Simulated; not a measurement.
CdO (rock salt, Fm-3m), a = b = c = 4.691 Å, α = β = γ = 90.00°; the cell used has 2 atoms.

Relaxed with PBEsol.

### Question
Which orbitals make up the states near the Fermi level in PBEsol (plane waves, PAW)?

### Answer
Within 0.5 eV of the Fermi level: O 2p 84 %, Cd 4d 13 %. Projections are on Löwdin-orthogonalised atomic valence shells; empty p or d shells of many metals are not among them.

### Question
Tabulate the density of states.

### Answer
States/eV per cell of 2 atoms, in 0.25 eV bins, energy from the Fermi level.

| E (eV) | total | Cd 4d | O 2p | Cd 5s |
|---|---|---|---|---|
| -7.85 | 0.00 | 0.00 | 0.00 | 0.00 |
| -7.60 | 0.59 | 0.42 | 0.11 | 0.06 |
| -7.35 | 2.97 | 2.34 | 0.46 | 0.16 |
| -7.10 | 9.19 | 8.04 | 0.99 | 0.11 |
| -6.85 | 7.38 | 6.63 | 0.68 | 0.03 |
| -6.60 | 3.44 | 3.17 | 0.24 | 0.01 |
| -6.35 | 4.70 | 4.56 | 0.11 | 0.00 |
| -6.10 | 10.40 | 10.21 | 0.10 | 0.00 |
| -5.85 | 1.32 | 1.21 | 0.03 | 0.00 |
| -5.60 | 0.02 | 0.02 | 0.00 | 0.00 |
| -5.35 | 0.00 | 0.00 | 0.00 | 0.00 |
| -5.10 | 0.00 | 0.00 | 0.00 | 0.00 |
| -4.85 | 0.00 | 0.00 | 0.00 | 0.00 |
| -4.60 | 0.00 | 0.00 | 0.00 | 0.00 |
| -4.35 | 0.05 | 0.00 | 0.04 | 0.00 |
| -4.10 | 0.17 | 0.02 | 0.13 | 0.00 |
| -3.85 | 1.79 | 0.41 | 0.99 | 0.33 |
| -3.60 | 3.25 | 0.61 | 1.88 | 0.62 |
| -3.35 | 1.96 | 0.33 | 1.12 | 0.39 |
| -3.10 | 0.47 | 0.05 | 0.26 | 0.11 |
| -2.85 | 0.74 | 0.07 | 0.54 | 0.08 |
| -2.60 | 0.99 | 0.08 | 0.81 | 0.05 |
| -2.35 | 1.14 | 0.08 | 0.97 | 0.02 |
| -2.10 | 1.27 | 0.10 | 1.09 | 0.02 |
| -1.85 | 1.57 | 0.14 | 1.33 | 0.04 |
| -1.60 | 1.85 | 0.16 | 1.59 | 0.03 |
| -1.35 | 1.91 | 0.16 | 1.66 | 0.03 |
| -1.10 | 1.59 | 0.17 | 1.35 | 0.02 |
| -0.85 | 1.49 | 0.18 | 1.26 | 0.01 |
| -0.60 | 1.46 | 0.19 | 1.23 | 0.01 |
| -0.35 | 1.45 | 0.20 | 1.22 | 0.00 |
| -0.10 | 0.85 | 0.12 | 0.72 | 0.00 |
| 0.15 | 0.01 | 0.00 | 0.00 | 0.01 |
| 0.40 | 0.02 | 0.00 | 0.01 | 0.01 |
| 0.65 | 0.02 | 0.00 | 0.01 | 0.01 |
| 0.90 | 0.03 | 0.00 | 0.01 | 0.01 |
| 1.15 | 0.04 | 0.00 | 0.02 | 0.02 |
| 1.40 | 0.05 | 0.00 | 0.02 | 0.02 |
| 1.65 | 0.06 | 0.00 | 0.02 | 0.03 |
| 1.90 | 0.08 | 0.00 | 0.03 | 0.04 |
| 2.15 | 0.09 | 0.00 | 0.04 | 0.04 |
| 2.40 | 0.11 | 0.00 | 0.04 | 0.05 |
| 2.65 | 0.13 | 0.00 | 0.05 | 0.06 |
| 2.90 | 0.16 | 0.00 | 0.06 | 0.07 |
| 3.15 | 0.18 | 0.00 | 0.07 | 0.09 |
| 3.40 | 0.22 | 0.00 | 0.08 | 0.11 |
| 3.65 | 0.26 | 0.00 | 0.09 | 0.13 |
| 3.90 | 0.38 | 0.00 | 0.10 | 0.21 |
| 4.15 | 0.60 | 0.00 | 0.14 | 0.35 |
| 4.40 | 0.74 | 0.00 | 0.15 | 0.41 |
| 4.65 | 0.72 | 0.00 | 0.15 | 0.40 |

The cell was relaxed with PBEsol under the symmetry of its start. The measured gap is 0.84 eV (lower of two indirect gaps; 0 K or low temperature; 100 K; as given in E. Menéndez-Proupin, G. Gutiérrez, E. Palmero et al., Physical Review B (2004), arXiv:cond-mat/0405700), which this level misses. Scalar-relativistic: spin–orbit coupling is off unless named, which matters more the heavier the elements.

Potentials: the earlier of the program's two PAW sets. The files were generated under PBE; for other functionals the program regenerates the frozen cores, and for LDA and PBEsol the local potential too.
